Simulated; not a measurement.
# SiH5 (doublet): correlated methods under varied settings at distance Si1–H5 along a hydrogen transfer = 1.485 Å

Aim: run SiH5 (doublet) at one geometry under a spread of methods and options, and see what each costs and gives.

Program: an electronic-structure code, Gaussian basis. Level of theory: the settings change from run to run. These are calculated values, not measurements.

10 further runs of the same task are left out: 5 that didn't finish, 5 set aside as unsound or not needed.

## (1) The geometry

The geometry derives from fragments relaxed apart (PBE0/def2-TZVP) and kept rigid, so it is no stationary point. A hydrogen atom is moved between rigid fragments.

6 atoms, charge 0, spin multiplicity 2.

Atoms are counted from 1 here; the program's logs count them from 0.

Bond lengths: Si1–H2 1.485 Å, Si1–H3 1.485 Å, Si1–H4 1.485 Å, Si1–H5 1.485 Å. Angles: H2–Si1–H3 109.5°, H2–Si1–H4 109.5°, H2–Si1–H5 109.5°, H3–Si1–H4 109.5°, H3–Si1–H5 109.5°, H4–Si1–H5 109.5°.

## (2) CASSCF(1,9)/def2-SVP

The input, in.yaml:

```yaml
crystal:
  periodic: [false, false, false]
  atoms:
    - {symbol: Si, position_ang: [-0.087025, 0.000000, 0.000000]}
    - {symbol: H, position_ang: [-0.581896, 1.399708, 0.000000]}
    - {symbol: H, position_ang: [-0.581896, -0.699854, 1.212183]}
    - {symbol: H, position_ang: [-0.581896, -0.699854, -1.212183]}
    - {symbol: H, position_ang: [1.397590, 0.000000, 0.000000]}
    - {symbol: H, position_ang: [2.772975, 0.000000, 0.000000]}
basis:
  gaussian: {orbitals: def2-SVP}
magnetization: {spin_polarized: false, initial_magnetization: 1}
correlation: {active_space: {window: {electrons: 1, orbitals: 9}}}
accuracy: high
output: {forces: true}
```

Command:

```sh
$ dft run in.yaml --threads 1 --pin off --events-out ev --progress --plain --max-ram 2393MiB
```

The log of the run:

```text
Functional definition: HF
  name "HF"
  cite "Fock, Z. Phys. 61, 126 (1930) doi:10.1007/BF01340294"
  parent pbe
  exchange = exact_x
  correlation = 0
879 factors; integrals over basis functions are off by at most 3.4e-9 eV
mean field evaluation 1: about -7934.5872 eV, gradient 1.0e1 eV
mean field evaluation 2: about -7934.6081 eV, gradient 1.1e1 eV
mean field evaluation 4: about -7935.8052 eV, gradient 8.8e-1 eV
mean field evaluation 8: about -7935.8157 eV, gradient 5.7e-4 eV
mean field -7935.81566249 eV, -291.6358465074 hartree, gradient 1.7e-8 eV, S^2 0.750000; 0 other end points of the search recorded, 0 dependent functions left out
reference -7935.81566249 eV, -291.6358465074 hartree; 10, 9 occupied and 33, 34 virtual orbitals, 879 factors
state -7935.81566249 eV, -291.6358465074 hartree
the calculation of the forces begins
Total energy: -7935.81566249 eV, -291.6358465074 hartree
Atom 0 at    -0.087025     0.000000     0.000000 Å, force    -0.484298    -0.000004     0.000000 eV/Å
Atom 1 at    -0.581896     1.399708     0.000000 Å, force     0.017368    -0.047582    -0.000000 eV/Å
Atom 2 at    -0.581896    -0.699854     1.212183 Å, force     0.017369     0.023793    -0.041212 eV/Å
Atom 3 at    -0.581896    -0.699854    -1.212183 Å, force     0.017369     0.023793     0.041212 eV/Å
Atom 4 at     1.397590     0.000000     0.000000 Å, force    -0.624926    -0.000000    -0.000000 eV/Å
Atom 5 at     2.772975     0.000000     0.000000 Å, force     1.057118     0.000000     0.000000 eV/Å
Dipole moment:    -0.053474     0.000000    -0.000000 e Å
```

Wall time 1.2 s (1 thread of Arm Neoverse V1, shared host).

From the report: 9 determinants; active occupations 1.00, 0.00, 0.00, 0.00, 0.00, 0.00, 0.00, 0.00, 0.00. With so small a space the active step adds no correlation: the energy is the mean field's.

## (3) CCSD(T)/6-31G

Changes to in.yaml since step 2:

```diff
@@ -10,6 +10,5 @@
 basis:
-  gaussian: {orbitals: def2-SVP}
+  gaussian: {orbitals: 6-31G}
 magnetization: {spin_polarized: false, initial_magnetization: 1}
-correlation: {active_space: {window: {electrons: 1, orbitals: 9}}}
-accuracy: high
-output: {forces: true}
+hamiltonian: {xc: {name: B3LYP}}
+correlation: {method: ccsd_t, electrons: valence, diis_vectors: 12}
```

Launched as before.

The log of the run, cut to the lines that bear on the results:

```text
Functional definition: B3LYP
  name "B3LYP"
  cite "Stephens, Devlin, Chabalowski & Frisch, J. Phys. Chem. 98, 11623 (1994) doi:10.1021/j100096a001"
  cite "Becke, Phys. Rev. A 38, 3098 (1988) doi:10.1103/PhysRevA.38.3098"
  cite "Lee, Yang & Parr, Phys. Rev. B 37, 785 (1988) doi:10.1103/PhysRevB.37.785"
  cite "Vosko, Wilk & Nusair, Can. J. Phys. 58, 1200 (1980) doi:10.1139/p80-159"
[...]
300 factors; integrals over basis functions are off by at most 3.9e-4 eV
[...]
mean field -7955.17788087 eV, -292.3473949087 hartree, gradient 5.1e-6 eV, S^2 0.750000; 0 other end points of the search recorded, 0 dependent functions left out
[...]
5 core orbitals not correlated: weight in the atoms' cores, before any rotation towards them, 1.000 or more for the frozen orbitals, at most 0.000 for the correlated occupied ones
reference -7936.12193303 eV, -291.6471017421 hartree; 5, 4 occupied and 13, 14 virtual orbitals, 300 factors
second order -1.81211099 eV of doubles, -0.17962631 eV of singles
cycle   1  -2.41987356 eV  change   -4.3e-1 eV  update   5.0e-2
[...]
cycle   9  -2.61268387 eV  change    1.1e-5 eV  update   8.3e-6
perturbative correction -0.02641250 eV, -0.0009706415 hartree
Total energy: -7938.76102940 eV, -291.7440867449 hartree
```

Run time: 1 s. Hardware: 1 thread of Arm Neoverse V1, shared host.

From the report: correlation -2.6391 eV; T1 0.020; largest double amplitude 0.04. The orbitals are Kohn-Sham ones, so correlation energy and T1 don't compare with those on Hartree-Fock orbitals.

## (4) BCCD on UHF/6-31G

Changes to in.yaml since step 3:

```diff
@@ -11,4 +11,4 @@
   gaussian: {orbitals: 6-31G}
-magnetization: {spin_polarized: false, initial_magnetization: 1}
-hamiltonian: {xc: {name: B3LYP}}
-correlation: {method: ccsd_t, electrons: valence, diis_vectors: 12}
+magnetization: {spin_polarized: true, initial_magnetization: 1}
+correlation: {method: bccd, electrons: valence}
+output: {forces: true}
```

The command is unchanged.

The log of the run, cut to the lines that bear on the results:

```text
Functional definition: HF
  name "HF"
  cite "Fock, Z. Phys. 61, 126 (1930) doi:10.1007/BF01340294"
  parent pbe
[...]
300 factors; integrals over basis functions are off by at most 3.9e-4 eV
[...]
mean field -7936.42187220 eV, -291.6581243033 hartree, gradient 7.6e-6 eV, S^2 0.757206; 0 other end points of the search recorded, 0 dependent functions left out
5 core orbitals not correlated: weight in the atoms' cores, before any rotation towards them, 1.000 or more for the frozen orbitals, at most 0.000 for the correlated occupied ones
reference -7936.42187220 eV, -291.6581243033 hartree; 5, 4 occupied and 13, 14 virtual orbitals, 300 factors
second order -1.70083638 eV of doubles, -0.00000000 eV of singles
cycle   1  -2.14061352 eV  change   -4.4e-1 eV  update   5.3e-2
[...]
cycle  11  -2.35960061 eV  change   -3.5e-6 eV  update   2.2e-6
[...]
Total energy: -7938.78147281 eV, -291.7448380264 hartree
Atom 0 at    -0.087025     0.000000     0.000000 Å, force    -0.669115    -0.000004     0.000000 eV/Å
Atom 1 at    -0.581896     1.399708     0.000000 Å, force    -0.175597     0.520901    -0.000000 eV/Å
Atom 2 at    -0.581896    -0.699854     1.212183 Å, force    -0.175596    -0.260449     0.451109 eV/Å
Atom 3 at    -0.581896    -0.699854    -1.212183 Å, force    -0.175596    -0.260449    -0.451109 eV/Å
Atom 4 at     1.397590     0.000000     0.000000 Å, force     0.561736    -0.000000    -0.000000 eV/Å
Atom 5 at     2.772975     0.000000     0.000000 Å, force     0.634169     0.000000     0.000000 eV/Å
Dipole moment:    -0.059998     0.000000    -0.000000 e Å
```

It took 0.57 s on 1 thread of Arm Neoverse V1, shared host.

From the report: ⟨S²⟩ of the determinant 0.757 (pure doublet: 0.75); correlation -2.3596 eV; largest double amplitude 0.04.

## (5) CCSDT(Q) on ROHF/STO-3G

Changes to in.yaml since step 4:

```diff
@@ -10,5 +10,5 @@
 basis:
-  gaussian: {orbitals: 6-31G}
-magnetization: {spin_polarized: true, initial_magnetization: 1}
-correlation: {method: bccd, electrons: valence}
-output: {forces: true}
+  gaussian: {orbitals: STO-3G, fitting: {mean_field: def2-universal-jkfit}}
+magnetization: {spin_polarized: false, initial_magnetization: 1}
+correlation: {method: ccsdt_q, electrons: valence}
+scf: {lower_state_search: off}
```

Launched as before.

The log of the run, cut to the lines that bear on the results:

```text
Functional definition: HF
  name "HF"
  cite "Fock, Z. Phys. 61, 126 (1930) doi:10.1007/BF01340294"
  parent pbe
[...]
218 factors; integrals over basis functions are off by at most 7.5e-3 eV
[...]
mean field -7846.67551291 eV, -288.3600064317 hartree, gradient 2.6e-7 eV, S^2 0.750000; 0 other end points of the search recorded, 0 dependent functions left out
5 core orbitals not correlated: weight in the atoms' cores, before any rotation towards them, 1.000 or more for the frozen orbitals, at most 0.000 for the correlated occupied ones
reference -7846.67551291 eV, -288.3600064317 hartree; 5, 4 occupied and 4, 5 virtual orbitals, 218 factors
second order -1.27851648 eV of doubles, -0.01446106 eV of singles
cycle   1  -1.72020945 eV  change   -4.3e-1 eV  update   5.5e-2
[...]
cycle  11  -1.98927075 eV  change   -8.0e-8 eV  update   7.0e-7
perturbative correction -0.00037956 eV, -0.0000139485 hartree
Total energy: -7848.66516322 eV, -288.4331247319 hartree
Checks for a lower state left out: stability, starts, cluster_reference, orbital_swaps, neighbouring_geometries, increment
```

Run time: 1.8 s. Hardware: 1 thread of Arm Neoverse V1, shared host.

From the report: correlation -1.9897 eV; T1 0.012; largest double amplitude 0.07.

## (6) CCSDT/def2-SVP

Changes to in.yaml since step 5:

```diff
@@ -10,5 +10,5 @@
 basis:
-  gaussian: {orbitals: STO-3G, fitting: {mean_field: def2-universal-jkfit}}
-magnetization: {spin_polarized: false, initial_magnetization: 1}
-correlation: {method: ccsdt_q, electrons: valence}
-scf: {lower_state_search: off}
+  gaussian: {orbitals: def2-SVP}
+magnetization: {spin_polarized: true, initial_magnetization: 1}
+hamiltonian: {xc: {name: B3LYP}}
+correlation: {method: ccsdt, electrons: valence, diis_vectors: 4}
```

The command is unchanged.

The log of the run, cut to the lines that bear on the results:

```text
Functional definition: B3LYP
  name "B3LYP"
  cite "Stephens, Devlin, Chabalowski & Frisch, J. Phys. Chem. 98, 11623 (1994) doi:10.1021/j100096a001"
  cite "Becke, Phys. Rev. A 38, 3098 (1988) doi:10.1103/PhysRevA.38.3098"
  cite "Lee, Yang & Parr, Phys. Rev. B 37, 785 (1988) doi:10.1103/PhysRevB.37.785"
  cite "Vosko, Wilk & Nusair, Can. J. Phys. 58, 1200 (1980) doi:10.1139/p80-159"
[...]
722 factors; integrals over basis functions are off by at most 1.5e-7 eV
[...]
mean field -7954.12652825 eV, -292.3087584124 hartree, gradient 1.5e-6 eV, S^2 0.753040; 0 other end points of the search recorded, 0 dependent functions left out
5 core orbitals not correlated: weight in the atoms' cores, before any rotation towards them, 1.000 or more for the frozen orbitals, at most 0.000 for the correlated occupied ones
reference -7935.57623598 eV, -291.6270477454 hartree; 5, 4 occupied and 33, 34 virtual orbitals, 722 factors
second order -3.42280851 eV of doubles, -0.15469310 eV of singles
cycle   1  -4.14406171 eV  change   -5.7e-1 eV  update   5.5e-2
[...]
cycle  14  -4.43515023 eV  change   -1.6e-7 eV  update   5.7e-7
Total energy: -7940.01138621 eV, -291.7900365101 hartree
```

Wall time 7 s (1 thread of Arm Neoverse V1, shared host).

From the report: ⟨S²⟩ of the determinant 0.753 (pure doublet: 0.75); correlation -4.4352 eV; T1 0.018; largest double amplitude 0.04. The orbitals are Kohn-Sham ones, so correlation energy and T1 don't compare with those on Hartree-Fock orbitals.

## (7) NEVPT2(1,5)/6-31G

Changes to in.yaml since step 6:

```diff
@@ -10,5 +10,4 @@
 basis:
-  gaussian: {orbitals: def2-SVP}
-magnetization: {spin_polarized: true, initial_magnetization: 1}
-hamiltonian: {xc: {name: B3LYP}}
-correlation: {method: ccsdt, electrons: valence, diis_vectors: 4}
+  gaussian: {orbitals: 6-31G, fitting: {mean_field: def2-universal-jkfit}}
+magnetization: {spin_polarized: false, initial_magnetization: 1}
+correlation: {method: sc_nevpt2, electrons: all, active_space: {window: {electrons: 1, orbitals: 5}, states: [{multiplicity: 2, weights: [1, 1, 0.5]}]}}
```

Launched as before.

The log of the run, cut to the lines that bear on the results:

```text
Functional definition: HF
  name "HF"
  cite "Fock, Z. Phys. 61, 126 (1930) doi:10.1007/BF01340294"
  parent pbe
[...]
218 factors; integrals over basis functions are off by at most 1.2e-1 eV
[...]
mean field -7936.37537836 eV, -291.6564156863 hartree, gradient 4.0e-7 eV, S^2 0.750000; 0 other end points of the search recorded, 0 dependent functions left out
reference -7936.37537836 eV, -291.6564156863 hartree; 10, 9 occupied and 13, 14 virtual orbitals, 218 factors
state -7935.60606703 eV, -291.6281440164 hartree
state -7927.41307441 eV, -291.3270570911 hartree
state -7927.37099754 eV, -291.3255107945 hartree
state -7935.60606703 eV, -291.6281440164 hartree; corrected -7937.97181349 eV, -291.7150835951 hartree
state -7927.41307441 eV, -291.3270570911 hartree; corrected -7929.72053252 eV, -291.4118546125 hartree
state -7927.37099754 eV, -291.3255107945 hartree; corrected -7929.61751812 eV, -291.4080689031 hartree
WARN: 2 active orbitals are nearly empty or full. The corrections depend on them more than the energy does, and are more stable in an active space without them
Total energy: -7933.00044203 eV, -291.5323890636 hartree
```

Wall time 0.42 s (1 thread of Arm Neoverse V1, shared host).

From the report: 4 determinants; active occupations (of the averaged states) 0.40, 0.40, 0.20, 0.00, 0.00. The report marks this result as in doubt.

## (8) CCSDT(Q)/B on UHF/def2-mTZVP

Changes to in.yaml since step 7:

```diff
@@ -10,4 +10,4 @@
 basis:
-  gaussian: {orbitals: 6-31G, fitting: {mean_field: def2-universal-jkfit}}
-magnetization: {spin_polarized: false, initial_magnetization: 1}
-correlation: {method: sc_nevpt2, electrons: all, active_space: {window: {electrons: 1, orbitals: 5}, states: [{multiplicity: 2, weights: [1, 1, 0.5]}]}}
+  gaussian: {orbitals: def2-mTZVP}
+magnetization: {spin_polarized: true, initial_magnetization: 1}
+correlation: {method: ccsdt_q_b, electrons: valence}
```

Same command.

The log of the run, cut to the lines that bear on the results:

```text
Functional definition: HF
  name "HF"
  cite "Fock, Z. Phys. 61, 126 (1930) doi:10.1007/BF01340294"
  parent pbe
[...]
643 factors; integrals over basis functions are off by at most 1.3e-7 eV
[...]
mean field -7938.27607228 eV, -291.7262648994 hartree, gradient 2.4e-6 eV, S^2 0.757285; 1 other end points of the search recorded, 0 dependent functions left out
5 core orbitals not correlated: weight in the atoms' cores, before any rotation towards them, 1.000 or more for the frozen orbitals, at most 0.000 for the correlated occupied ones
reference -7938.27607228 eV, -291.7262648994 hartree; 5, 4 occupied and 27, 28 virtual orbitals, 643 factors
second order -2.32002129 eV of doubles, -0.00000000 eV of singles
cycle   1  -2.78414359 eV  change   -4.6e-1 eV  update   6.0e-2
[...]
cycle  15  -3.10214949 eV  change    2.3e-8 eV  update   2.0e-7
perturbative correction -0.00069667 eV, -0.0000256023 hartree
Total energy: -7941.37891844 eV, -291.8402923927 hartree
```

Run time: 12 s. Hardware: 1 thread of Arm Neoverse V1, shared host; peak memory 0.25 GiB.

From the report: ⟨S²⟩ of the determinant 0.757 (pure doublet: 0.75); correlation -3.1028 eV; T1 0.014; largest double amplitude 0.04.

## (9) All runs side by side

Where basis and cores are those of an earlier FCI/6-31G run (-7938.8166 eV), and the state is the same kind, the miss against it is given. † marks a result that the program doubts.

```
                                       level  correlated  functions  energy (eV)  from FCI (meV)    time
                        CASSCF(1,9)/def2-SVP                     43   -7935.8157                   1.2 s
           CCSD(T)/6-31G (on B3LYP orbitals)     valence         23   -7938.7610            55.6     1 s
                           BCCD on UHF/6-31G     valence         23   -7938.7815            35.1  0.57 s
                     CCSDT(Q) on ROHF/STO-3G     valence         14   -7848.6652                   1.8 s
          CCSDT/def2-SVP (on B3LYP orbitals)     valence         43   -7940.0114                     7 s
NEVPT2(1,5)/6-31G (mean of several states) †         all         23   -7933.0004                  0.42 s
                CCSDT(Q)/B on UHF/def2-mTZVP     valence         37   -7941.3789                    12 s
```

## (10) Outcome

```
quantity                                                 value
    runs                                                     7
quickest  NEVPT2(1,5)/6-31G (mean of several states) †, 0.42 s
 slowest                    CCSDT(Q)/B on UHF/def2-mTZVP, 12 s
```

Total energies in different bases, with other cores or another treatment of relativity can't be set against each other. CCSDT(Q)/B on UHF/def2-mTZVP took 29 times as long as NEVPT2(1,5)/6-31G (mean of several states) †; the jobs differ in more than the method. Among the correlated runs with a miss given, it spans +35 to +56 meV. Cores frozen from Kohn-Sham orbitals shift the total energy.
